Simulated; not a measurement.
# SiH₂Cl (doublet): one geometry, many settings at distance Cl1–H2 along a hydrogen transfer = 1.602 Å

What do other methods and options give for SiH₂Cl (doublet) at this geometry, and how long do they take?

Program: an electronic-structure code, Gaussian basis. Level of theory: the settings change from run to run. These are calculated values, not measurements.

8 further runs of the same task are left out: 8 that didn't finish.

## (1) The geometry

The geometry derives from fragments relaxed apart (PBE0/def2-TZVP) and kept rigid, so it is no stationary point. A hydrogen atom is moved between rigid fragments.

4 atoms, charge 0, spin multiplicity 2.

Atoms are counted from 1 here; the program's logs count them from 0.

Bond lengths: Cl1–H2 1.602 Å, Si3–H4 1.532 Å.

As a file:

```
Cl   -1.5716    0.0227    0.0000
H     0.0304    0.0227    0.0000
Si    1.9004    0.0227    0.0000
H     2.2968   -1.4568    0.0000
```

## (2) HF/6-31++G**

The input, in.yaml:

```yaml
crystal:
  periodic: [false, false, false]
  atoms:
    - {symbol: Cl, position_ang: [-1.571622, 0.022748, 0.000000]}
    - {symbol: H, position_ang: [0.030378, 0.022748, 0.000000]}
    - {symbol: Si, position_ang: [1.900378, 0.022748, 0.000000]}
    - {symbol: H, position_ang: [2.296812, -1.456765, 0.000000]}
basis:
  gaussian: {orbitals: "6-31++G**"}
magnetization: {spin_polarized: false, initial_magnetization: 1}
hamiltonian: {xc: hf}
accuracy: high
output: {forces: true, orbitals: {seedname: orbitals}}
```

On the command line:

```
dft run in.yaml --threads 1 --pin off --events-out ev --progress --plain --max-ram 2393MiB
```

Output:

```text
Functional definition: HF
  name "HF"
  cite "Fock, Z. Phys. 61, 126 (1930) doi:10.1007/BF01340294"
  parent pbe
  exchange = exact_x
  correlation = 0
1025 factors; integrals over basis functions are off by at most 3.8e-9 eV
mean field evaluation 1: about -20391.9618 eV, gradient 1.5e1 eV
mean field evaluation 2: about -20391.9766 eV, gradient 1.5e1 eV
mean field evaluation 4: about -20393.3379 eV, gradient 1.4e0 eV
mean field evaluation 8: about -20393.3630 eV, gradient 2.4e-4 eV
mean field evaluation 16: about -20372.8995 eV, gradient 4.2e1 eV
mean field evaluation 32: about -20393.3502 eV, gradient 2.5e-1 eV
mean field evaluation 64: about -20393.3306 eV, gradient 5.9e-1 eV
mean field evaluation 96: about -20390.7480 eV, gradient 2.3e0 eV
mean field evaluation 128: about -20393.3628 eV, gradient 1.1e-1 eV
mean field -20393.36302040 eV, -749.4422678816 hartree, gradient 1.3e-8 eV, S^2 0.750000; 3 other end points of the search recorded, 0 dependent functions left out
the calculation of the forces begins
reference -20393.36302040 eV, -749.4422678816 hartree; 17, 16 occupied and 41, 42 virtual orbitals, 1025 factors
Total energy: -20393.36302040 eV, -749.4422678816 hartree
Atom 0 at    -1.571622     0.022748     0.000000 Å, force     2.192238    -0.052434    -0.000000 eV/Å
Atom 1 at     0.030378     0.022748     0.000000 Å, force    -2.328425     0.060939     0.000000 eV/Å
Atom 2 at     1.900378     0.022748     0.000000 Å, force     0.297435    -0.438525    -0.000000 eV/Å
Atom 3 at     2.296812    -1.456765     0.000000 Å, force    -0.161248     0.430020    -0.000000 eV/Å
Dipole moment:     1.075740    -0.065809    -0.000000 e Å
```

Run time: 3.3 s. Hardware: 1 thread of Intel Xeon Platinum 8375C at 2.90GHz, shared host.

## (3) CASSCF(3,2)/cc-pVDZ

Edit in.yaml of step 2 so:

```diff
@@ -8,6 +8,5 @@
 basis:
-  gaussian: {orbitals: "6-31++G**"}
+  gaussian: {orbitals: cc-pVDZ}
 magnetization: {spin_polarized: false, initial_magnetization: 1}
-hamiltonian: {xc: hf}
+correlation: {active_space: {window: {electrons: 3, orbitals: 2}}}
 accuracy: high
-output: {forces: true, orbitals: {seedname: orbitals}}
```

The command is unchanged.

Output, cut to the lines that bear on the results:

```text
Functional definition: HF
  name "HF"
  cite "Fock, Z. Phys. 61, 126 (1930) doi:10.1007/BF01340294"
  parent pbe
[...]
930 factors; integrals over basis functions are off by at most 3.6e-9 eV
[...]
mean field -20394.39688257 eV, -749.4802616156 hartree, gradient 2.3e-8 eV, S^2 0.750000; 15 other end points of the search recorded, 0 dependent functions left out
reference -20394.39688257 eV, -749.4802616156 hartree; 17, 16 occupied and 29, 30 virtual orbitals, 930 factors
state -20394.39688257 eV, -749.4802616156 hartree
Total energy: -20394.39688257 eV, -749.4802616156 hartree
```

It took 8.5 s on 1 thread of Intel Xeon Platinum 8375C at 2.90GHz, shared host.

From the report: 2 determinants; active occupations 2.00, 1.00. With so small a space the active step adds no correlation: the energy is the mean field's.

## (4) CCSD/def2-mTZVP

Edit in.yaml of step 3 so:

```diff
@@ -8,5 +8,5 @@
 basis:
-  gaussian: {orbitals: cc-pVDZ}
-magnetization: {spin_polarized: false, initial_magnetization: 1}
-correlation: {active_space: {window: {electrons: 3, orbitals: 2}}}
-accuracy: high
+  gaussian: {orbitals: def2-mTZVP}
+magnetization: {spin_polarized: true, initial_magnetization: 1}
+hamiltonian: {xc: {name: PBE}}
+correlation: {method: ccsd, electrons: valence, diis_vectors: 4}
```

The command is unchanged.

Output, cut to the lines that bear on the results:

```text
Functional definition: PBE
  name "PBE"
  cite "Perdew, Burke & Ernzerhof, Phys. Rev. Lett. 77, 3865 (1996) doi:10.1103/PhysRevLett.77.3865"
  parent pbe
[...]
440 factors; integrals over basis functions are off by at most 7.4e-4 eV
[...]
mean field -20420.72987372 eV, -750.4479811914 hartree, gradient 5.8e-6 eV, S^2 0.753549; 12 other end points of the search recorded, 0 dependent functions left out
10 core orbitals not correlated: weight in the atoms' cores, before any rotation towards them, 1.000 or more for the frozen orbitals, at most 0.000 for the correlated occupied ones
reference -20393.84469487 eV, -749.4599690921 hartree; 7, 6 occupied and 33, 34 virtual orbitals, 440 factors
second order -6.01933626 eV of doubles, -0.33365622 eV of singles
cycle   1  -6.75082833 eV  change   -4.0e-1 eV  update   7.5e-2
[...]
cycle  14  -7.04824267 eV  change   -2.7e-6 eV  update   1.0e-5
Total energy: -20400.89293754 eV, -749.7189872329 hartree
```

Run time: 9 s. Hardware: 1 thread of Intel Xeon Platinum 8375C at 2.90GHz, shared host.

From the report: ⟨S²⟩ of the determinant 0.754 (pure doublet: 0.75); correlation -7.0482 eV; T1 0.025; largest double amplitude 0.07. The orbitals are Kohn-Sham ones, so correlation energy and T1 don't compare with those on Hartree-Fock orbitals.

## (5) BCCD on UHF/def2-SVP

Edit in.yaml of step 4 so:

```diff
@@ -8,5 +8,4 @@
 basis:
-  gaussian: {orbitals: def2-mTZVP}
+  gaussian: {orbitals: def2-SVP}
 magnetization: {spin_polarized: true, initial_magnetization: 1}
-hamiltonian: {xc: {name: PBE}}
-correlation: {method: ccsd, electrons: valence, diis_vectors: 4}
+correlation: {method: bccd, electrons: outside_noble_gas, diis_vectors: 12}
```

Same command.

Output, cut to the lines that bear on the results:

```text
Functional definition: HF
  name "HF"
  cite "Fock, Z. Phys. 61, 126 (1930) doi:10.1007/BF01340294"
  parent pbe
[...]
433 factors; integrals over basis functions are off by at most 1.7e-3 eV
[...]
mean field -20387.84522239 eV, -749.2394925450 hartree, gradient 2.7e-6 eV, S^2 0.864652; 27 other end points of the search recorded, 0 dependent functions left out
determinant -20387.84522239 eV, -749.2394925450 hartree, with singles and doubles -20394.75779816 eV, -749.4935250190 hartree
determinant -20387.43247250 eV, -749.2243242664 hartree, with singles and doubles -20394.23576392 eV, -749.4743406144 hartree
determinant -20387.34571453 eV, -749.2211359697 hartree, with singles and doubles -20394.40958617 eV, -749.4807284644 hartree
determinant -20387.17966384 eV, -749.2150337195 hartree, with singles and doubles -20394.23352734 eV, -749.4742584217 hartree
[...]
determinant -20387.43247250 eV, -749.2243242664 hartree, with singles and doubles -20394.27582425 eV, -749.4758128046 hartree
determinant -20387.34571453 eV, -749.2211359697 hartree, with singles and doubles -20394.30139851 eV, -749.4767526412 hartree
determinant -20387.17966384 eV, -749.2150337195 hartree, with singles and doubles -20394.27438422 eV, -749.4757598844 hartree
determinant -20387.14914377 eV, -749.2139121274 hartree, with singles and doubles -20394.31716768 eV, -749.4773321475 hartree
10 core orbitals not correlated: weight in the atoms' cores, before any rotation towards them, 1.000 or more for the frozen orbitals, at most 0.000 for the correlated occupied ones
reference -20387.84522239 eV, -749.2394925450 hartree; 7, 6 occupied and 29, 30 virtual orbitals, 433 factors
second order -5.79861186 eV of doubles, -0.00000000 eV of singles
cycle   1  -6.93254830 eV  change   -6.2e-3 eV  update   1.2e-2
[...]
cycle  17  -6.91928993 eV  change    3.6e-8 eV  update   9.8e-6
Total energy: -20394.76451231 eV, -749.4937717597 hartree
```

It took 22 s on 1 thread of Intel Xeon Platinum 8375C at 2.90GHz, shared host.

From the report: ⟨S²⟩ of the determinant 0.865 (pure doublet: 0.75); correlation -6.9193 eV; largest double amplitude 0.07.

## (6) BCCD on ROHF/def2-mTZVP

Edit in.yaml of step 5 so:

```diff
@@ -8,4 +8,5 @@
 basis:
-  gaussian: {orbitals: def2-SVP}
-magnetization: {spin_polarized: true, initial_magnetization: 1}
-correlation: {method: bccd, electrons: outside_noble_gas, diis_vectors: 12}
+  gaussian: {orbitals: def2-mTZVP}
+magnetization: {spin_polarized: false, initial_magnetization: 1}
+correlation: {method: bccd, electrons: valence}
+output: {forces: true}
```

Same command.

Output, cut to the lines that bear on the results:

```text
Functional definition: HF
  name "HF"
  cite "Fock, Z. Phys. 61, 126 (1930) doi:10.1007/BF01340294"
  parent pbe
[...]
440 factors; integrals over basis functions are off by at most 7.4e-4 eV
[...]
mean field -20394.33176066 eV, -749.4778684296 hartree, gradient 3.8e-6 eV, S^2 0.750000; 12 other end points of the search recorded, 0 dependent functions left out
[...]
determinant -20394.33176066 eV, -749.4778684296 hartree, with singles and doubles -20401.11618497 eV, -749.7271914246 hartree
determinant -20393.72837521 eV, -749.4556944234 hartree, with singles and doubles -20400.62926978 eV, -749.7092976213 hartree
determinant -20391.75291787 eV, -749.3830977050 hartree, with singles and doubles -20398.22135305 eV, -749.6208083136 hartree
determinant -20391.72664283 eV, -749.3821321151 hartree, with singles and doubles -20398.19143301 eV, -749.6197087722 hartree
[...]
10 core orbitals not correlated: weight in the atoms' cores, before any rotation towards them, 1.000 or more for the frozen orbitals, at most 0.000 for the correlated occupied ones
reference -20394.33176066 eV, -749.4778684296 hartree; 7, 6 occupied and 33, 34 virtual orbitals, 440 factors
second order -5.79679867 eV of doubles, -0.08558572 eV of singles
cycle   1  -6.78918514 eV  change   -4.0e-3 eV  update   7.4e-3
[...]
cycle  15  -6.78527366 eV  change   -5.6e-8 eV  update   2.8e-7
[...]
Total energy: -20401.11703432 eV, -749.7272226373 hartree
Atom 0 at    -1.571622     0.022748     0.000000 Å, force     1.604171    -0.044596    -0.000000 eV/Å
Atom 1 at     0.030378     0.022748     0.000000 Å, force    -1.619954    -0.006846     0.000000 eV/Å
Atom 2 at     1.900378     0.022748     0.000000 Å, force     0.148802    -0.022126    -0.000000 eV/Å
Atom 3 at     2.296812    -1.456765     0.000000 Å, force    -0.133020     0.073568     0.000000 eV/Å
Dipole moment:     0.888108    -0.048435    -0.000000 e Å
```

Wall time 15 s (1 thread of Intel Xeon Platinum 8375C at 2.90GHz, shared host).

From the report: correlation -6.7853 eV; largest double amplitude 0.07.

## (7) CISD/def2-TZVP

Edit in.yaml of step 6 so:

```diff
@@ -8,5 +8,5 @@
 basis:
-  gaussian: {orbitals: def2-mTZVP}
+  gaussian: {orbitals: def2-TZVP}
 magnetization: {spin_polarized: false, initial_magnetization: 1}
-correlation: {method: bccd, electrons: valence}
-output: {forces: true}
+correlation: {active_space: {ras: {orbitals: [6, 1, 69], electrons: 13, max_holes: 2, max_particles: 2}, fixed_orbitals: true}}
+accuracy: high
```

Same command.

Output, cut to the lines that bear on the results:

```text
Functional definition: HF
  name "HF"
  cite "Fock, Z. Phys. 61, 126 (1930) doi:10.1007/BF01340294"
  parent pbe
[...]
1258 factors; integrals over basis functions are off by at most 4.1e-9 eV
[...]
mean field -20394.71309416 eV, -749.4918821773 hartree, gradient 2.4e-8 eV, S^2 0.750000; 15 other end points of the search recorded, 0 dependent functions left out
reference -20394.71309416 eV, -749.4918821773 hartree; 17, 16 occupied and 69, 70 virtual orbitals, 1258 factors
state -20402.92551654 eV, -749.7936831331 hartree
Total energy: -20402.92551654 eV, -749.7936831331 hartree
```

Wall time 34 s (1 thread of Intel Xeon Platinum 8375C at 2.90GHz, shared host); peak memory 0.37 GiB.

From the report: 233,019 determinants.

## (8) CCSD(T) on UHF/cc-pVDZ

The input, in.yaml:

```yaml
crystal:
  periodic: [false, false, false]
  atoms:
    - {symbol: Cl, position_ang: [-1.571622, 0.022748, 0.000000]}
    - {symbol: H, position_ang: [0.030378, 0.022748, 0.000000]}
    - {symbol: Si, position_ang: [1.900378, 0.022748, 0.000000]}
    - {symbol: H, position_ang: [2.296812, -1.456765, 0.000000]}
basis:
  gaussian: {orbitals: cc-pVDZ}
magnetization: {spin_polarized: true, initial_magnetization: 1}
correlation: {method: ccsd_t, electrons: all}
output: {forces: true}
```

The command is unchanged.

Output, cut to the lines that bear on the results:

```text
Functional definition: HF
  name "HF"
  cite "Fock, Z. Phys. 61, 126 (1930) doi:10.1007/BF01340294"
  parent pbe
[...]
472 factors; integrals over basis functions are off by at most 1.6e-3 eV
[...]
mean field -20394.62534085 eV, -749.4886573026 hartree, gradient 4.1e-6 eV, S^2 0.839618; 29 other end points of the search recorded, 0 dependent functions left out
determinant -20394.62534085 eV, -749.4886573026 hartree, with singles and doubles -20401.95243005 eV, -749.7579228643 hartree
determinant -20394.16970159 eV, -749.4719128687 hartree, with singles and doubles -20401.37844582 eV, -749.7368293327 hartree
determinant -20394.10706616 eV, -749.4696110592 hartree, with singles and doubles -20401.54553533 eV, -749.7429697590 hartree
determinant -20393.92114384 eV, -749.4627785399 hartree, with singles and doubles -20401.37532669 eV, -749.7367147071 hartree
[...]
determinant -20394.62475225 eV, -749.4886356721 hartree, with singles and doubles -20401.96218422 eV, -749.7582813233 hartree
determinant -20394.62475225 eV, -749.4886356721 hartree, with singles and doubles -20401.96251700 eV, -749.7582935529 hartree
reference -20394.62475225 eV, -749.4886356721 hartree; 17, 16 occupied and 29, 30 virtual orbitals, 472 factors
second order -6.28519566 eV of doubles, -0.00000000 eV of singles
cycle   1  -7.33776816 eV  change   -3.4e-6 eV  update   3.6e-6
perturbative correction -0.16787985 eV, -0.0061694708 hartree
[...]
Total energy: -20402.13040026 eV, -749.7644631490 hartree
Atom 0 at    -1.571622     0.022748     0.000000 Å, force     1.928587    -0.040417    -0.000000 eV/Å
Atom 1 at     0.030378     0.022748     0.000000 Å, force    -1.822259    -0.039103    -0.000000 eV/Å
Atom 2 at     1.900378     0.022748     0.000000 Å, force     0.035305     0.089360     0.000000 eV/Å
Atom 3 at     2.296812    -1.456765     0.000000 Å, force    -0.141634    -0.009840     0.000000 eV/Å
Dipole moment:     0.818209    -0.042169    -0.000000 e Å
```

Wall time 79 s (1 thread of Intel Xeon Platinum 8375C at 2.90GHz, shared host); peak memory 0.28 GiB.

From the report: ⟨S²⟩ of the determinant 0.805 (pure doublet: 0.75); correlation -7.5056 eV; T1 0.011; largest double amplitude 0.06.

## (9) All runs side by side

Where basis and cores are those of an earlier UCCSDT(Q)/cc-pVDZ run (-20401.8673 eV), and the state is the same kind, the miss against it is given.

```
                            level         correlated  functions  energy (eV)  from UCCSDT(Q) (meV)   time
                     HF/6-31++G**                            58  -20393.3630                        3.3 s
              CASSCF(3,2)/cc-pVDZ                            46  -20394.3969                7470.4  8.5 s
CCSD/def2-mTZVP (on PBE orbitals)            valence         50  -20400.8929                          9 s
             BCCD on UHF/def2-SVP  outside noble gas         46  -20394.7645                         22 s
          BCCD on ROHF/def2-mTZVP            valence         50  -20401.1170                         15 s
                   CISD/def2-TZVP  outside noble gas         86  -20402.9255                         34 s
           CCSD(T) on UHF/cc-pVDZ                all         46  -20402.1304                         79 s
```

## (10) Results

| quantity | value |
| --- | --- |
| runs | 7 |
| quickest | HF/6-31++G**, 3.3 s |
| slowest | CCSD(T) on UHF/cc-pVDZ, 79 s |

In words: Total energies in different bases, with other cores or another treatment of relativity can't be set against each other. CCSD(T) on UHF/cc-pVDZ took 24 times as long as HF/6-31++G**; the jobs differ in more than the method. Hartree-Fock, CASSCF and CASCI lack dynamic correlation by design.
